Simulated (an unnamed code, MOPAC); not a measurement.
The molecule CN, multiplicity 2 (the spin of the measured ground state). The T1 diagnostic near the minimum is 0.088, so single-reference values are doubtful.

Constants: fifth-degree fit in 1/R to seven points, most abundant isotopes. In def2 and cc sets the state is the lowest found near the PBE0 minimum, followed along R.

The state that PM7 reach isn't checked; PM7 holds dispersion and hydrogen-bond terms.

Programs: unnamed code (Gaussian orbitals); MOPAC for PM7 (differences of heats of formation). Each number belongs to the level named beside it.

Question: What bond length and harmonic frequency does PM7 give?

Answer: r_e = 1.138 Å, ω_e = 2322 cm⁻¹.

Question: What bond length and harmonic frequency does wB97X-V/def2-TZVPP give, and what D_e (from each atom's lowest state at the same level)?

Answer: r_e = 1.161 Å, ω_e = 2189 cm⁻¹, D_e = 7.59 eV.

Question: What bond length and harmonic frequency does wB97M-V/def2-TZVPP give, and what D_e (from each atom's lowest state at the same level)?

Answer: r_e = 1.159 Å, ω_e = 2186 cm⁻¹, D_e = 7.62 eV.

Measured for the ground state: r_e 1.1718 Å [microwave values compiled in ACS Omega 2, 8373 (2017)]. ω_e 2068.6 cm-1, ω_e x_e 13.097 cm-1, B_e 1.8998 cm-1, α_e 0.017372 cm-1 [Irikura, J. Phys. Chem. Ref. Data 36, 389 (2007)]. D_0 7.735 ± 0.03 eV (a handbook's tabulated 298 K bond energy less 3RT/2; such tables hold older values) [Luo, bond dissociation energies, CRC Handbook]. dipole 1.45 D [compilation of Liu, Meijer and Pérez-Ríos].

The unnamed code is a program for electronic structure.
